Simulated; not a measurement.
# C₄H₇NO: Born-Oppenheimer dynamics

Aim: follow C₄H₇NO for 20 steps at constant energy (1500 K) and see how far bonds stretch and how energy moves between motion and potential.

Program: an electronic-structure code, Gaussian basis. Level of theory: revPBE/def2-SVP with D3(BJ) dispersion. These are calculated values, not measurements.

### 1 The geometry

The geometry comes from an earlier relaxation with PBE0-D4/def2-TZVP; it is a stationary point, not always the lowest conformer.

SMILES `CC1=NCCO1`, 13 atoms, charge 0, spin multiplicity 1.

Atoms are counted from 1 here; the program's logs count them from 0.

Bond lengths: C1–C2 1.480 Å, C1–H7 1.087 Å, C1–H8 1.092 Å, C1–H9 1.092 Å, C2–N3 1.265 Å, C2–O6 1.357 Å, N3–C4 1.458 Å, C4–C5 1.539 Å, C4–H10 1.093 Å, C4–H11 1.093 Å, C5–O6 1.435 Å, C5–H12 1.092 Å, C5–H13 1.092 Å. Angles: C2–C1–H7 109.6°, C2–C1–H8 110.1°, C2–C1–H9 110.1°, H7–C1–H8 109.8°, H7–C1–H9 109.8°, H8–C1–H9 107.4°, C1–C2–N3 126.6°, C1–C2–O6 114.9°, N3–C2–O6 118.5°, C2–N3–C4 106.8°, N3–C4–C5 104.8°, N3–C4–H10 109.8°, N3–C4–H11 109.9°, C5–C4–H10 112.6°, C5–C4–H11 112.6°, H10–C4–H11 107.2°, C4–C5–O6 103.8°, C4–C5–H12 113.5° and more.

As a file:

```xyz
13
charge 0, multiplicity 1
C    -1.35836   -0.81892    1.44014
C    -0.37623   -0.34700    0.43839
N     0.52123   -1.04010   -0.12127
C     1.24142   -0.14815   -1.02135
C     0.54409    1.21451   -0.86379
O    -0.47737    0.96604    0.11277
H    -1.20552   -1.87827    1.63058
H    -2.37480   -0.65049    1.07760
H    -1.24530   -0.25629    2.36957
H     2.29801   -0.11324   -0.74220
H     1.18978   -0.52970   -2.04449
H     0.06422    1.56699   -1.77893
H     1.19923    1.99982   -0.48223
```

### 2 The run

File in.yaml:

```yaml
crystal:
  periodic: [false, false, false]
  atoms:
    - {symbol: C, position_ang: [-1.358359, -0.818924, 1.440142]}
    - {symbol: C, position_ang: [-0.376231, -0.346996, 0.438391]}
    - {symbol: N, position_ang: [0.521226, -1.040097, -0.121270]}
    - {symbol: C, position_ang: [1.241421, -0.148151, -1.021349]}
    - {symbol: C, position_ang: [0.544091, 1.214511, -0.863785]}
    - {symbol: O, position_ang: [-0.477370, 0.966039, 0.112767]}
    - {symbol: H, position_ang: [-1.205517, -1.878267, 1.630580]}
    - {symbol: H, position_ang: [-2.374797, -0.650491, 1.077600]}
    - {symbol: H, position_ang: [-1.245303, -0.256294, 2.369570]}
    - {symbol: H, position_ang: [2.298010, -0.113243, -0.742200]}
    - {symbol: H, position_ang: [1.189783, -0.529701, -2.044490]}
    - {symbol: H, position_ang: [0.064216, 1.566991, -1.778925]}
    - {symbol: H, position_ang: [1.199230, 1.999822, -0.482231]}
basis:
  gaussian: {orbitals: def2-SVP}
hamiltonian: {xc: {name: revPBE}, dispersion: d3bj}
md: {timestep: 0.5 fs, n_steps: 20, ensemble: nve, temperature: 1500, initial_velocities: maxwell_boltzmann, seed: 78}
```

On the command line:

```
dft run in.yaml --threads 4 --pin off --events-out ev --progress --plain --max-ram 10444MiB
```

The log of the run:

```text
Functional definition: revPBE
  name "revPBE"
  cite "Zhang & Yang, Phys. Rev. Lett. 80, 890 (1998) doi:10.1103/PhysRevLett.80.890"
  cite "Perdew, Burke & Ernzerhof, Phys. Rev. Lett. 77, 3865 (1996) doi:10.1103/PhysRevLett.77.3865"
  parameter kappa = 1.245
  parameter beta = 0.06672455060314922
  exchange = pbe_x(kappa = kappa, mu = beta*pi^2/3)
  correlation = pbe_c(beta = beta)
1353 factors; their error is unknown
mean field evaluation 1: about -7781.0300 eV, gradient 6.4e1 eV
mean field evaluation 2: about -7768.8082 eV, gradient 9.4e1 eV
mean field evaluation 4: about -7790.8281 eV, gradient 6.7e0 eV
mean field evaluation 8: about -7790.9166 eV, gradient 1.3e-1 eV
mean field evaluation 16: about -7790.8379 eV, gradient 1.1e-3 eV
mean field -7790.83785163 eV, -286.3080102277 hartree, gradient 5.5e-5 eV, S^2 0.000000; 0 other end points of the search recorded, 0 dependent functions left out
the calculation of the forces begins
reference -7790.83789503 eV, -286.3080118226 hartree; 23, 23 occupied and 96, 96 virtual orbitals, 1353 factors
md step     0: t =     0.00 fs  T =  1500.0 K  F+E_penalty+E_count = -7791.51857660 eV  E_kin = 2.132790 eV  conserved = -7789.38578662 eV  (30 SCF iters)
these checks for a lower state are left out or cut short: starts, cluster_reference, orbital_swaps, neighbouring_geometries, increment
1353 factors; their error is unknown
mean field -7790.72976225 eV, -286.3040380165 hartree, gradient 1.4e-5 eV, S^2 0.000000; 0 other end points of the search recorded, 0 dependent functions left out
the calculation of the forces begins
reference -7790.72980562 eV, -286.3040396101 hartree; 23, 23 occupied and 96, 96 virtual orbitals, 1353 factors
md step     1: t =     0.50 fs  T =  1425.2 K  F+E_penalty+E_count = -7791.41043547 eV  E_kin = 2.026454 eV  conserved = -7789.38398121 eV  (32 SCF iters, 3 dispersion substeps)
these checks for a lower state are left out or cut short: starts, cluster_reference, orbital_swaps, neighbouring_geometries, increment
1353 factors; their error is unknown
mean field evaluation 32: about -7790.4837 eV, gradient 2.8e-3 eV
mean field -7790.48371610 eV, -286.2949959870 hartree, gradient 1.5e-5 eV, S^2 0.000000; 0 other end points of the search recorded, 0 dependent functions left out
the calculation of the forces begins
reference -7790.48375932 eV, -286.2949975753 hartree; 23, 23 occupied and 96, 96 virtual orbitals, 1353 factors
md step     2: t =     1.00 fs  T =  1255.9 K  F+E_penalty+E_count = -7791.16394724 eV  E_kin = 1.785712 eV  conserved = -7789.37823481 eV  (32 SCF iters, 3 dispersion substeps)
these checks for a lower state are left out or cut short: starts, cluster_reference, orbital_swaps, neighbouring_geometries, increment
1353 factors; their error is unknown
mean field -7790.19093932 eV, -286.2842366390 hartree, gradient 1.5e-5 eV, S^2 0.000000; 0 other end points of the search recorded, 0 dependent functions left out
the calculation of the forces begins
reference -7790.19098239 eV, -286.2842382217 hartree; 23, 23 occupied and 96, 96 virtual orbitals, 1353 factors
md step     3: t =     1.50 fs  T =  1054.5 K  F+E_penalty+E_count = -7790.87022245 eV  E_kin = 1.499350 eV  conserved = -7789.37087228 eV  (32 SCF iters, 3 dispersion substeps)
these checks for a lower state are left out or cut short: starts, cluster_reference, orbital_swaps, neighbouring_geometries, increment
1353 factors; their error is unknown
mean field -7789.96399941 eV, -286.2758967509 hartree, gradient 1.5e-5 eV, S^2 0.000000; 0 other end points of the search recorded, 0 dependent functions left out
the calculation of the forces begins
reference -7789.96404238 eV, -286.2758983301 hartree; 23, 23 occupied and 96, 96 virtual orbitals, 1353 factors
md step     4: t =     2.00 fs  T =   897.1 K  F+E_penalty+E_count = -7790.64175431 eV  E_kin = 1.275599 eV  conserved = -7789.36615497 eV  (32 SCF iters, 3 dispersion substeps)
these checks for a lower state are left out or cut short: starts, cluster_reference, orbital_swaps, neighbouring_geometries, increment
1353 factors; their error is unknown
mean field -7789.87415249 eV, -286.2725949376 hartree, gradient 1.6e-5 eV, S^2 0.000000; 0 other end points of the search recorded, 0 dependent functions left out
the calculation of the forces begins
reference -7789.87419544 eV, -286.2725965160 hartree; 23, 23 occupied and 96, 96 virtual orbitals, 1353 factors
md step     5: t =     2.50 fs  T =   831.9 K  F+E_penalty+E_count = -7790.54978423 eV  E_kin = 1.182843 eV  conserved = -7789.36694095 eV  (33 SCF iters, 3 dispersion substeps)
these checks for a lower state are left out or cut short: starts, cluster_reference, orbital_swaps, neighbouring_geometries, increment
1353 factors; their error is unknown
mean field -7789.91040716 eV, -286.2739272721 hartree, gradient 1.6e-5 eV, S^2 0.000000; 0 other end points of the search recorded, 0 dependent functions left out
the calculation of the forces begins
reference -7789.91045015 eV, -286.2739288520 hartree; 23, 23 occupied and 96, 96 virtual orbitals, 1353 factors
md step     6: t =     3.00 fs  T =   852.1 K  F+E_penalty+E_count = -7790.58337747 eV  E_kin = 1.211543 eV  conserved = -7789.37183417 eV  (33 SCF iters, 3 dispersion substeps)
these checks for a lower state are left out or cut short: starts, cluster_reference, orbital_swaps, neighbouring_geometries, increment
1353 factors; their error is unknown
mean field evaluation 64: about -7790.0779 eV, gradient 9.3e-3 eV
mean field -7789.99868233 eV, -286.2771713248 hartree, gradient 1.6e-5 eV, S^2 0.000000; 0 other end points of the search recorded, 0 dependent functions left out
the calculation of the forces begins
reference -7789.99872539 eV, -286.2771729074 hartree; 23, 23 occupied and 96, 96 virtual orbitals, 1353 factors
md step     7: t =     3.50 fs  T =   908.5 K  F+E_penalty+E_count = -7790.66858473 eV  E_kin = 1.291735 eV  conserved = -7789.37685023 eV  (33 SCF iters, 3 dispersion substeps)
these checks for a lower state are left out or cut short: starts, cluster_reference, orbital_swaps, neighbouring_geometries, increment
1353 factors; their error is unknown
mean field -7790.05891019 eV, -286.2793846580 hartree, gradient 1.6e-5 eV, S^2 0.000000; 0 other end points of the search recorded, 0 dependent functions left out
the calculation of the forces begins
reference -7790.05895333 eV, -286.2793862432 hartree; 23, 23 occupied and 96, 96 virtual orbitals, 1353 factors
md step     8: t =     4.00 fs  T =   946.9 K  F+E_penalty+E_count = -7790.72553798 eV  E_kin = 1.346300 eV  conserved = -7789.37923811 eV  (33 SCF iters, 3 dispersion substeps)
these checks for a lower state are left out or cut short: starts, cluster_reference, orbital_swaps, neighbouring_geometries, increment
1353 factors; their error is unknown
mean field -7790.04737858 eV, -286.2789608790 hartree, gradient 1.7e-5 eV, S^2 0.000000; 0 other end points of the search recorded, 0 dependent functions left out
the calculation of the forces begins
reference -7790.04742176 eV, -286.2789624659 hartree; 23, 23 occupied and 96, 96 virtual orbitals, 1353 factors
md step     9: t =     4.50 fs  T =   936.7 K  F+E_penalty+E_count = -7790.71076965 eV  E_kin = 1.331925 eV  conserved = -7789.37884509 eV  (33 SCF iters, 3 dispersion substeps)
these checks for a lower state are left out or cut short: starts, cluster_reference, orbital_swaps, neighbouring_geometries, increment
1353 factors; their error is unknown
mean field -7789.96235814 eV, -286.2758364356 hartree, gradient 1.7e-5 eV, S^2 0.000000; 0 other end points of the search recorded, 0 dependent functions left out
the calculation of the forces begins
reference -7789.96240134 eV, -286.2758380232 hartree; 23, 23 occupied and 96, 96 virtual orbitals, 1353 factors
md step    10: t =     5.00 fs  T =   876.2 K  F+E_penalty+E_count = -7790.62280126 eV  E_kin = 1.245852 eV  conserved = -7789.37694962 eV  (34 SCF iters, 3 dispersion substeps)
these checks for a lower state are left out or cut short: starts, cluster_reference, orbital_swaps, neighbouring_geometries, increment
1353 factors; their error is unknown
mean field evaluation 96: about -7789.8272 eV, gradient 1.7e-5 eV
mean field -7789.82720463 eV, -286.2708696356 hartree, gradient 1.7e-5 eV, S^2 0.000000; 0 other end points of the search recorded, 0 dependent functions left out
the calculation of the forces begins
reference -7789.82724783 eV, -286.2708712233 hartree; 23, 23 occupied and 96, 96 virtual orbitals, 1353 factors
md step    11: t =     5.50 fs  T =   780.9 K  F+E_penalty+E_count = -7790.48520352 eV  E_kin = 1.110357 eV  conserved = -7789.37484603 eV  (34 SCF iters, 3 dispersion substeps)
these checks for a lower state are left out or cut short: starts, cluster_reference, orbital_swaps, neighbouring_geometries, increment
1353 factors; their error is unknown
mean field -7789.67134966 eV, -286.2651420712 hartree, gradient 1.8e-5 eV, S^2 0.000000; 0 other end points of the search recorded, 0 dependent functions left out
the calculation of the forces begins
reference -7789.67139285 eV, -286.2651436585 hartree; 23, 23 occupied and 96, 96 virtual orbitals, 1353 factors
md step    12: t =     6.00 fs  T =   671.2 K  F+E_penalty+E_count = -7790.32755139 eV  E_kin = 0.954321 eV  conserved = -7789.37323057 eV  (33 SCF iters, 3 dispersion substeps)
these checks for a lower state are left out or cut short: starts, cluster_reference, orbital_swaps, neighbouring_geometries, increment
1353 factors; their error is unknown
mean field -7789.51927189 eV, -286.2595533161 hartree, gradient 1.8e-5 eV, S^2 0.000000; 0 other end points of the search recorded, 0 dependent functions left out
the calculation of the forces begins
reference -7789.51931507 eV, -286.2595549032 hartree; 23, 23 occupied and 96, 96 virtual orbitals, 1353 factors
md step    13: t =     6.50 fs  T =   564.2 K  F+E_penalty+E_count = -7790.17436491 eV  E_kin = 0.802183 eV  conserved = -7789.37218209 eV  (33 SCF iters, 3 dispersion substeps)
these checks for a lower state are left out or cut short: starts, cluster_reference, orbital_swaps, neighbouring_geometries, increment
1353 factors; their error is unknown
mean field -7789.38856661 eV, -286.2547499856 hartree, gradient 1.8e-5 eV, S^2 0.000000; 0 other end points of the search recorded, 0 dependent functions left out
the calculation of the forces begins
reference -7789.38860980 eV, -286.2547515731 hartree; 23, 23 occupied and 96, 96 virtual orbitals, 1353 factors
md step    14: t =     7.00 fs  T =   472.5 K  F+E_penalty+E_count = -7790.04315793 eV  E_kin = 0.671799 eV  conserved = -7789.37135857 eV  (33 SCF iters, 3 dispersion substeps)
these checks for a lower state are left out or cut short: starts, cluster_reference, orbital_swaps, neighbouring_geometries, increment
1353 factors; their error is unknown
mean field -7789.29432533 eV, -286.2512866826 hartree, gradient 1.9e-5 eV, S^2 0.000000; 0 other end points of the search recorded, 0 dependent functions left out
the calculation of the forces begins
reference -7789.29436856 eV, -286.2512882712 hartree; 23, 23 occupied and 96, 96 virtual orbitals, 1353 factors
md step    15: t =     7.50 fs  T =   406.9 K  F+E_penalty+E_count = -7789.94883788 eV  E_kin = 0.578526 eV  conserved = -7789.37031188 eV  (33 SCF iters, 3 dispersion substeps)
these checks for a lower state are left out or cut short: starts, cluster_reference, orbital_swaps, neighbouring_geometries, increment
1353 factors; their error is unknown
mean field evaluation 128: about -7789.2545 eV, gradient 4.1e-1 eV
mean field -7789.25488452 eV, -286.2498372595 hartree, gradient 1.9e-5 eV, S^2 0.000000; 0 other end points of the search recorded, 0 dependent functions left out
the calculation of the forces begins
reference -7789.25492781 eV, -286.2498388502 hartree; 23, 23 occupied and 96, 96 virtual orbitals, 1353 factors
md step    16: t =     8.00 fs  T =   380.2 K  F+E_penalty+E_count = -7789.90954680 eV  E_kin = 0.540595 eV  conserved = -7789.36895157 eV  (33 SCF iters, 3 dispersion substeps)
these checks for a lower state are left out or cut short: starts, cluster_reference, orbital_swaps, neighbouring_geometries, increment
1353 factors; their error is unknown
mean field -7789.29210099 eV, -286.2512049397 hartree, gradient 2.0e-5 eV, S^2 0.000000; 0 other end points of the search recorded, 0 dependent functions left out
the calculation of the forces begins
reference -7789.29214437 eV, -286.2512065337 hartree; 23, 23 occupied and 96, 96 virtual orbitals, 1353 factors
md step    17: t =     8.50 fs  T =   407.3 K  F+E_penalty+E_count = -7789.94705274 eV  E_kin = 0.579122 eV  conserved = -7789.36793090 eV  (34 SCF iters, 3 dispersion substeps)
these checks for a lower state are left out or cut short: starts, cluster_reference, orbital_swaps, neighbouring_geometries, increment
1353 factors; their error is unknown
mean field -7789.42108340 eV, -286.2559449558 hartree, gradient 2.0e-5 eV, S^2 0.000000; 0 other end points of the search recorded, 0 dependent functions left out
the calculation of the forces begins
reference -7789.42112691 eV, -286.2559465548 hartree; 23, 23 occupied and 96, 96 virtual orbitals, 1353 factors
1353 factors; their error is unknown
mean field evaluation 160: about -7789.5070 eV, gradient 1.8e-1 eV
mean field -7789.42108340 eV, -286.2559449558 hartree, gradient 2.0e-5 eV, S^2 0.000000; 1 other end points of the search recorded, 0 dependent functions left out
the calculation of the forces begins
reference -7789.42112691 eV, -286.2559465548 hartree; 23, 23 occupied and 96, 96 virtual orbitals, 1353 factors
md step    18: t =     9.00 fs  T =   498.0 K  F+E_penalty+E_count = -7790.07651028 eV  E_kin = 0.708092 eV  conserved = -7789.36841840 eV  (53 SCF iters, 3 dispersion substeps)
these checks for a lower state are left out or cut short: starts, cluster_reference, orbital_swaps, neighbouring_geometries, increment
1353 factors; their error is unknown
mean field -7789.63334875 eV, -286.2637455635 hartree, gradient 2.0e-5 eV, S^2 0.000000; 0 other end points of the search recorded, 0 dependent functions left out
the calculation of the forces begins
reference -7789.63339245 eV, -286.2637471695 hartree; 23, 23 occupied and 96, 96 virtual orbitals, 1353 factors
md step    19: t =     9.50 fs  T =   645.9 K  F+E_penalty+E_count = -7790.28953282 eV  E_kin = 0.918406 eV  conserved = -7789.37112654 eV  (33 SCF iters, 3 dispersion substeps)
these checks for a lower state are left out or cut short: starts, cluster_reference, orbital_swaps, neighbouring_geometries, increment
1353 factors; their error is unknown
mean field -7789.88716882 eV, -286.2730732788 hartree, gradient 2.0e-5 eV, S^2 0.000000; 0 other end points of the search recorded, 0 dependent functions left out
the calculation of the forces begins
reference -7789.88721276 eV, -286.2730748936 hartree; 23, 23 occupied and 96, 96 virtual orbitals, 1353 factors
1353 factors; their error is unknown
mean field evaluation 192: about -7789.8872 eV, gradient 2.5e-4 eV
mean field -7789.88716882 eV, -286.2730732788 hartree, gradient 2.0e-5 eV, S^2 0.000000; 1 other end points of the search recorded, 0 dependent functions left out
the calculation of the forces begins
reference -7789.88721276 eV, -286.2730748936 hartree; 23, 23 occupied and 96, 96 virtual orbitals, 1353 factors
md step    20: t =    10.00 fs  T =   822.1 K  F+E_penalty+E_count = -7790.54443932 eV  E_kin = 1.168881 eV  conserved = -7789.37555854 eV  (53 SCF iters, 3 dispersion substeps)
Total energy: -7790.54448326 eV, -286.2972291392 hartree
Atom 0 at    -1.340074    -0.848902     1.538042 Å, force    -1.716708    -1.781196    -4.738370 eV/Å
Atom 1 at    -0.445611    -0.339110     0.392363 Å, force     1.826136    -0.106763     1.245044 eV/Å
Atom 2 at     0.516801    -1.034225    -0.164339 Å, force    -1.603340    -0.413777     0.820442 eV/Å
Atom 3 at     1.314845    -0.232582    -1.031620 Å, force    -1.780024     2.174167    -0.993541 eV/Å
Atom 4 at     0.597707     1.278339    -0.867675 Å, force    -0.978845    -0.211236    -1.643838 eV/Å
Atom 5 at    -0.528850     1.020639     0.138768 Å, force     1.586189    -0.359074    -1.175287 eV/Å
Atom 6 at    -1.149312    -1.889490     1.790968 Å, force     0.714056    -0.519285    -0.005537 eV/Å
Atom 7 at    -2.367954    -0.965423     0.988084 Å, force     0.942614     0.371149     0.997024 eV/Å
Atom 8 at    -1.517284    -0.329949     2.418474 Å, force     0.012819     2.039715     1.927626 eV/Å
Atom 9 at     2.356361    -0.306310    -0.789203 Å, force     1.336201     0.233732     0.773646 eV/Å
Atom 10 at     1.325233    -0.524968    -2.142125 Å, force    -0.510754     0.095818     0.931272 eV/Å
Atom 11 at     0.075400     1.473022    -1.920966 Å, force     0.762762    -0.018223     1.922090 eV/Å
Atom 12 at     1.176837     2.242460    -0.578882 Å, force    -0.591105    -1.505027    -0.060572 eV/Å
Dipole moment:     0.026297     0.199185    -0.074317 e Å
```

Wall time 27 s (4 threads of Arm Neoverse V1, shared host).

### 3 Frames and traces

Every 1 steps, with energies from the start:

```tsv
time (fs)	T (K)	potential (meV)	conserved (meV)	C5–H12 (Å)
0.0	1500	0.0	0.00	1.092
0.5	1425	108.1	1.81	1.056
1.0	1256	354.6	7.55	1.025
1.5	1054	648.4	14.91	1.004
2.0	897	876.8	19.63	0.994
2.5	832	968.8	18.85	0.997
3.0	852	935.2	13.95	1.014
3.5	908	850.0	8.94	1.040
4.0	947	793.0	6.55	1.074
4.5	937	807.8	6.94	1.111
5.0	876	895.8	8.84	1.148
5.5	781	1033.4	10.94	1.182
6.0	671	1191.0	12.56	1.211
6.5	564	1344.2	13.61	1.235
7.0	472	1475.4	14.43	1.251
7.5	407	1569.7	15.48	1.260
8.0	380	1609.0	16.84	1.262
8.5	407	1571.5	17.86	1.255
9.0	498	1442.1	17.37	1.241
9.5	646	1229.0	14.66	1.220
10.0	822	974.1	10.23	1.192
```

Positions (Å) and forces (eV/Å) at 10.0 fs:

```xyz
13

C    -1.340   -0.849    1.538   -1.717   -1.781   -4.738
C    -0.446   -0.339    0.392    1.826   -0.107    1.245
N     0.517   -1.034   -0.164   -1.603   -0.414    0.820
C     1.315   -0.233   -1.032   -1.780    2.174   -0.994
C     0.598    1.278   -0.868   -0.979   -0.211   -1.644
O    -0.529    1.021    0.139    1.586   -0.359   -1.175
H    -1.149   -1.889    1.791    0.714   -0.519   -0.006
H    -2.368   -0.965    0.988    0.943    0.371    0.997
H    -1.517   -0.330    2.418    0.013    2.040    1.928
H     2.356   -0.306   -0.789    1.336    0.234    0.774
H     1.325   -0.525   -2.142   -0.511    0.096    0.931
H     0.075    1.473   -1.921    0.763   -0.018    1.922
H     1.177    2.242   -0.579   -0.591   -1.505   -0.061
```

### 4 Outcome

| quantity | value |
| --- | --- |
| length | 20 steps of 0.5 fs |
| temperature, first and last frame | 1500, 822 K |
| temperature, second half | mean 593 K, from 380 to 876 K |
| swing of the potential | 1609 meV |
| largest change of the conserved energy | 19.63 meV |
| range of C5–H12 | 0.994 to 1.262 Å |

In words: The temperature starts at 1500 K and ranges from 380 to 1500 K; in so small a system it swings widely. The conserved energy moves by 19.63 meV, 1.2 % of the potential's swing, so the step is short enough for this stretch. C5–H12 swings most, by 0.27 Å; no bond breaks. A run of 10 fs gives no averages.
